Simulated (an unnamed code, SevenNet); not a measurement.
**1T (CdI2-type) PtS2: properties by level of theory**

Reference values: lattice constant a 3.542 Å (measured, temperature not stated, no zero-point or thermal correction; as tabulated in Björkman (2014), arXiv:1406.2436); lattice parameter c 5.036 Å (measured, temperature not stated, zero-point anharmonic expansion removed (computed with revB86b-DF2); no thermal correction; as tabulated in Björkman (2014), arXiv:1406.2436).

```tsv
level (code)	lattice parameter a (Å)	c axis length (Å)
SevenNet-0	___	___
SevenNet-l3i5	___	___
rVV10 (unnamed code)	3.625	5.034
r²SCAN0 (unnamed code)	3.511	5.803
```

### Question
Some entries are withheld; supply them.

### Answer

- SevenNet-0, lattice parameter a (Å): 3.579
- SevenNet-0, c axis length (Å): 5.777
- SevenNet-l3i5, lattice parameter a (Å): 3.587
- SevenNet-l3i5, c axis length (Å): 5.882

Differences from the reference values (errors of the level alone only where the reference is corrected to a static lattice):

| level | lattice constant a (%) | lattice parameter c (%) |
|---|---|---|
| SevenNet-0 | +1.04 | +14.7 |
| SevenNet-l3i5 | +1.27 | +16.8 |
| rVV10 | +2.34 | -0.04 |
| r²SCAN0 | -0.88 | +15.2 |

Nearest: lattice constant a, not ranked (reference at room or unstated temperature); lattice parameter c, not ranked (reference at room or unstated temperature). Values with a doubt, or to which a potential was fitted, aren't ranked.

Machine-learned potentials (SevenNet-0, SevenNet-l3i5) are trained on DFT data: a solid inside that data is no test of them.

Caveats: the cell comes from a level without a dispersion term, which matters for the spacing of layers, chains or molecules (r²SCAN0, and SevenNet-0 and SevenNet-l3i5, which were trained on PBE and PBE+U data without one). The unnamed code's density-functional and Hartree–Fock values are scalar-relativistic unless marked +SOC, with PAW data made under PBE.

Differences are worked out from the printed values.

The unnamed code is a first-principles code.
